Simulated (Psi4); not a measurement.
# HF (hydrogen fluoride): a chain of runs

We compute a geometry optimisation (r2SCAN-D4/def2-SVP), then the harmonic vibrations of HF (hydrogen fluoride). 

Program for the calculation: Psi4 1.11.

**The experiment to reproduce.**

NIST CCCBDB quotes, for the gas: dipole moment 1.82 D.

How close the calculation comes is told below.

## Step 1: The system as given

HF has 2 atoms, charge 0, and is taken as a singlet. SMILES: `F`. Geometry: relaxed at PBE0-D4/def2-TZVP. The run starts from this shape.

Bond lengths: F1–H2 0.920 Å.

## Step 2: A structure relaxation at r2SCAN-D4/def2-SVP (density fitting) (run 1)

Contents of fh.xyz:

```xyz
2
FH
F     -0.390000     0.144600    -0.196400
H      0.390000    -0.144600     0.196400
```

Contents of fh.py:

```python
import psi4

psi4.set_memory(1600000000)
psi4.set_num_threads(1)
psi4.set_output_file('output.dat', False)

with open('fh.xyz') as f:
    atoms = ''.join(f.readlines()[2:])
molecule = psi4.geometry('0 1\n' + atoms + '')

psi4.set_options(dict(basis='def2-SVP', geom_maxiter=60))

e_tot = psi4.optimize('r2scan-d4')
print('E =', round(e_tot, 9))
print(molecule.to_string(dtype='xyz', units='Angstrom'))
```

Launch:

```bash
$ python fh.py
```

output.dat:

```text
[...]
  Running in c2v symmetry.
[...]
  Nuclear repulsion =    5.176952311050555
[...]
  Multiplicity = 1
[...]
  Nalpha       = 5
  Nbeta        = 5
[...]
    Number of basis functions: 19
[...]
   @DF-RKS iter   1:  -100.26036733867008   -1.51291e-01   3.41986e-02 DIIS/ADIIS
[...]
   @DF-RKS iter   6:  -100.30955066437674   -1.42109e-13   4.48252e-09 DIIS
[...]
    Orbital Energies [Eh]
    ---------------------
    Doubly Occupied:
       1A1   -24.458197     2A1    -1.110553     3A1    -0.480340
       1B1    -0.336241     1B2    -0.336241
[...]
  @DF-RKS Final Energy:  -100.30955066437674
   => Energetics <=
    Nuclear Repulsion Energy =              5.1581461711660932
    One-Electron Energy =                -150.5215062942563691
    Two-Electron Energy =                  55.8662348564242421
    DFT Exchange-Correlation Energy =     -10.8124085716491312
    Empirical Dispersion Energy =          -0.0000168260615823
    VV10 Nonlocal Energy =                  0.0000000000000000
    Total Energy =                       -100.3095506643767436
[...]
 Multipole Moments:
 ------------------------------------------------------------------------------------
     Multipole            Electronic (a.u.)      Nuclear  (a.u.)        Total (a.u.)
 ------------------------------------------------------------------------------------
 L = 1.  Multiply by 2.5417464519 to convert [e a0] to [Debye]
 Dipole X            :          0.0000000            0.0000000            0.0000000
 Dipole Y            :          0.0000000           -0.0000000           -0.0000000
 Dipole Z            :         -0.1338962            0.8658536            0.7319574
 Magnitude           :                                                    0.7319574
[...]
  -Total Gradient:
     Atom            X                  Y                   Z
    ------   -----------------  -----------------  -----------------
       1        0.000000000000     0.000000000000     0.000647736313
       2        0.000000000000    -0.000000000000     0.000237505384
[...]
    Final optimized geometry and variables:
    Molecular point group: c2v
    Full point group: C_inf_v
    Geometry (in Angstrom), charge = 0, multiplicity = 1:
    F            0.000000000000     0.000000000000    -0.046512525399
    H           -0.000000000000     0.000000000000     0.876802700263
```

On the terminal:

```text
Optimizer: Optimization complete!
E = -100.309550664
2
0 1 FH
F                     0.000000000000     0.000000000000    -0.046512525399
H                     0.000000000000     0.000000000000     0.876802700263
```

It took 11 s on 1 thread of AMD EPYC 7R43 (Zen 3), shared host; peak memory 0.28 GiB.

After the run. Bond lengths: F1–H2 0.923 Å.

## Step 3: Vibrational wavenumbers at r2SCAN-D4/def2-SVP (density fitting) (run 2)

Contents of job.in:

```
memory 1.6 GB

molecule {
  0 1
  F
  H 1 0.923315
}

set {
  t                          500.0
  rotational_symmetry_number 1
}

e_tot = frequencies('r2scan-d4/def2-SVP')
```

Launch:

```bash
$ psi4 job.in job.out -n 1
```

job.out:

```text
[...]
  Running in c2v symmetry.
[...]
  Nuclear repulsion =    5.158147431840705
[...]
  Multiplicity = 1
[...]
  Nalpha       = 5
  Nbeta        = 5
[...]
    Number of basis functions: 19
[...]
   @DF-RKS iter   1:  -100.26038880138289   -1.52639e-01   3.41641e-02 ADIIS/DIIS
[...]
  Running in cs symmetry.
[...]
   @DF-RKS iter   8:  -100.30955066270882   -5.40012e-13   3.55307e-09 DIIS
[...]
    Orbital Energies [Eh]
    ---------------------
    Doubly Occupied:
       1Ap   -24.458197     2Ap    -1.110551     3Ap    -0.480339
       4Ap    -0.336240     1App   -0.336240
[...]
  @DF-RKS Final Energy:  -100.30955066270882
   => Energetics <=
    Nuclear Repulsion Energy =              5.1581253026042049
    One-Electron Energy =                -150.5214712518948659
    Two-Electron Energy =                  55.8662188418016683
    DFT Exchange-Correlation Energy =     -10.8124067291445876
    Empirical Dispersion Energy =          -0.0000168260752535
    VV10 Nonlocal Energy =                  0.0000000000000000
    Total Energy =                       -100.3095506627088156
[...]
 Multipole Moments:
 ------------------------------------------------------------------------------------
     Multipole            Electronic (a.u.)      Nuclear  (a.u.)        Total (a.u.)
 ------------------------------------------------------------------------------------
 L = 1.  Multiply by 2.5417464519 to convert [e a0] to [Debye]
 Dipole X            :          0.0000000            0.0000000            0.0000000
 Dipole Y            :         -0.0003922            0.0025363            0.0021441
 Dipole Z            :         -0.1338968            0.8658533            0.7319565
 Magnitude           :                                                    0.7319597
[...]
  -Total Gradient:
     Atom            X                  Y                   Z
    ------   -----------------  -----------------  -----------------
       1        0.000000000000     0.000001884727     0.000643421893
       2        0.000000000000     0.000000708326     0.000241813530
[...]
  ==> Harmonic Vibrational Analysis <==
[...]
  Freq [cm^-1]                4105.7461
[...]
  IR activ [km/mol]            105.7356
[...]
  Total E_0, Enthalpy at 0 [K]                                                         -100.30019709 [Eh]
[...]
  Total H, Enthalpy at  500.00 [K]                                                     -100.29465503 [Eh]
[...]
  Total G, Gibbs energy at  500.00 [K]                                                 -100.33057989 [Eh]
[...]
```

Wall time 17 s (1 thread of AMD EPYC 7R43 (Zen 3), shared host); peak memory 0.28 GiB.

## Step 4: What came out

```
                                                                         quantity             value
                               run 1, r2SCAN-D4/def2-SVP: total energy at the end     -100.30955 Eh
                                         run 1, r2SCAN-D4/def2-SVP: dipole moment            1.86 D
                                           run 1, r2SCAN-D4/def2-SVP: HOMO energy          -9.15 eV
                                           run 1, r2SCAN-D4/def2-SVP: LUMO energy           2.02 eV
                                         run 1, r2SCAN-D4/def2-SVP: HOMO–LUMO gap          11.17 eV
                                           run 1, r2SCAN-D4/def2-SVP: bond length           0.923 Å
                                     run 1, r2SCAN-D4/def2-SVP: dispersion energy      -0.04 kJ/mol
                                   run 2, r2SCAN-D4/def2-SVP: harmonic wavenumber         4106 cm⁻¹
                                     run 2, r2SCAN-D4/def2-SVP: zero-point energy       24.6 kJ/mol
run 2, r2SCAN-D4/def2-SVP: ideal-gas entropy at 500 K (symmetry number 1 as used)  45.1 cal/(mol K)
```

What this shows: The optimisation (run 1, r2SCAN-D4/def2-SVP) took 2 steps and changed the energy by -0.000 eV. The one mode (run 2, r2SCAN-D4/def2-SVP) is real, so the shape is a minimum at this level. The measured dipole moment is 1.82 D (NIST CCCBDB); the computed value is 0.04 D (2.2 %) too high.
